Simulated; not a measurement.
Mo2C in space group Pbcn (No. 60; Mo on 8d, C on 4c), PBEsol (plane waves, PAW), all energies at zero smearing, with the estimated change up to a 700 eV cutoff added, with one set of potentials and settings (totals compare only within such a set). Cell of 12 atoms (8 Mo, 4 C): -40168.886 eV.

| element | reference phase | E (eV/atom) |
|---|---|---|
| Mo | Im-3m, 1 atoms in the cell | -4897.4695 |
| C | P6_3/mmc, 4 atoms in the cell | -246.6950 |

Formation energy per atom, worked out: (-40168.886 − 8×(-4897.4695) − 4×(-246.6950))/12 = -0.196 eV/atom (-19 kJ per mol of atoms), at 0 K, without zero-point energy or fitted corrections.

Measured, for comparison: ΔH_f (eV/atom) -0.12 [room temperature; 298 K; as given in Amanda Wang, Ryan Kingsbury, Matthew McDermott et al., Scientific Reports (2021), doi:10.1038/s41598-021-94550-5] against -0.20. The calculation is for a static lattice.

The workflow started from a Materials Project entry (that database holds measured and hypothetical structures alike); the Crystallography Open Database files this formula in space group No. 60, but the cells were not matched. Whether it is the stable phase at ambient conditions was not checked. Symmetry was held in the PBEsol relaxation; of distortions, only those at the zone centre were tested. No spin polarisation was allowed. The references are the lowest solids computed at this level, not always the standard phases.

Potentials: the later of the program's two PAW sets.
